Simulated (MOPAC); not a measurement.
Job for MOPAC: PM3 on ClF, a point of a bond scan (R = 3.774 Å).

```
PM3 1SCF PRECISE CHARGE=0 THREADS=1
ClF

Cl    -0.00000000 1    -0.00000000 1    -0.56801217 1
F      0.00000000 1     0.00000000 1     3.20611317 1
```

Output:

```
*******************************************************************************
 **                                                                           **
 **                              MOPAC v23.2.5                                **
 **                                                                           **
 *******************************************************************************
 ** MOPAC's Digital Object Identifier: https://doi.org/10.5281/zenodo.6511958 **
 **                                                                           **
 ** Please cite the open-source release paper for use of this MOPAC version:  **
 ** J. E. Moussa and J. J. P. Stewart (2026)                                  **
 ** MOPAC: An open-source semiempirical molecular orbital program             **
 ** J. Open Source Softw., 11(119), 8025, https://doi.org/10.21105/joss.08025 **
 *******************************************************************************

                              PM3 CALCULATION RESULTS

 *******************************************************************************
 *  PM3        - The PM3 Hamiltonian to be used
 *
 *
 *
 *                 CHARGE ON SYSTEM = 0
 *
 *
 *
 *  PRECISE    - TIGHTER CRITERIA TO BE USED
 *  1SCF       - DO 1 SCF AND THEN STOP
 *  THREADS=1  - MULTI-THREADING NOT USED
 *  T=         - A TIME OF 172800.0 SECONDS REQUESTED
 *  DUMP=N     - RESTART FILE WRITTEN EVERY 7200.0 SECONDS REQUESTED
 *******************************************************************************
PM3 1SCF PRECISE CHARGE=0 THREADS=1
 ClF

   ATOM   CHEMICAL          X               Y               Z
  NUMBER   SYMBOL      (ANGSTROMS)     (ANGSTROMS)     (ANGSTROMS)

     1      Cl         -0.00000000  *  -0.00000000  *  -0.56801217  *
     2       F          0.00000000  *   0.00000000  *   3.20611317  *



          CARTESIAN COORDINATES

    NO.       ATOM           X           Y           Z

     1        Cl         -0.0000     -0.0000     -0.5680
     2         F          0.0000      0.0000      3.2061

  F: (PM3): J. J. P. STEWART, J. COMP. CHEM. 10, 209 (1989).
 Cl: (PM3): J. J. P. STEWART, J. COMP. CHEM. 10, 209 (1989).

           Empirical Formula: Cl F  =     2 atoms



      MOLECULAR POINT GROUP   :   C*v


      RHF CALCULATION, NO. OF DOUBLY OCCUPIED LEVELS = 7


 -------------------------------------------------------------------------------
 PM3 1SCF PRECISE CHARGE=0 THREADS=1
 ClF



     1SCF WAS SPECIFIED, SO BFGS WAS NOT USED
     SCF FIELD WAS ACHIEVED


                              PM3 CALCULATION
                                                       MOPAC v23.2.5 Linux




          FINAL HEAT OF FORMATION =        123.67974 KCAL/MOL =     517.47601 KJ/MOL


          COSMO AREA              =         85.20 SQUARE ANGSTROMS
          COSMO VOLUME            =         60.97 CUBIC ANGSTROMS

          IONIZATION POTENTIAL    =          9.799690 EV
          HOMO LUMO ENERGIES (EV) =         -9.800 -5.989
          NO. OF FILLED LEVELS    =          7
          MOLECULAR WEIGHT        =         54.4514         POINT GROUP:  C*v

          MOLECULAR DIMENSIONS (Angstroms)

            Atom       Atom       Distance
            F     2   Cl     1     3.77413
            F     2   Cl     1     0.00000
           Cl     1    F     2     0.00000


          SCF CALCULATIONS        =          1





   ATOM   CHEMICAL          X               Y               Z
  NUMBER   SYMBOL      (ANGSTROMS)     (ANGSTROMS)     (ANGSTROMS)

     1      Cl         -0.00000000  *  -0.00000000  *  -0.56801217  *
     2       F          0.00000000  *   0.00000000  *   3.20611317  *

                             CARTESIAN COORDINATES

   1   Cl       -0.000000000    -0.000000000    -0.568012170
   2    F        0.000000000     0.000000000     3.206113170


           Empirical Formula: Cl F  =     2 atoms



      MOLECULAR POINT GROUP   :   C*v


                  EIGENVALUES
 -53.95373 -17.64004 -13.18008 -13.18008 -12.24645 -12.24645  -9.79969  -5.98921


              NET ATOMIC CHARGES AND DIPOLE CONTRIBUTIONS

  ATOM NO.   TYPE          CHARGE      No. of ELECS.   s-Pop       p-Pop
    1         Cl           0.320104        6.6799     1.99995     4.67995
    2          F          -0.320104        7.3201     1.99991     5.32019
 DIPOLE           X         Y         Z       TOTAL
 POINT-CHG.     0.000     0.000    -5.803     5.803
 HYBRID         0.000     0.000     0.026     0.026
 SUM            0.000     0.000    -5.777     5.777


          ATOMIC ORBITAL ELECTRON POPULATIONS

     Atom    s        px        py        pz
    1 Cl   1.99995   2.00000   2.00000   0.67995
    2  F   1.99991   2.00000   1.99993   1.32026

 **********************
 *                    *
 * JOB ENDED NORMALLY *
 *                    *
 **********************




 == MOPAC DONE ==
```

The run finished.

Cost: roughly 0.11 core-seconds.
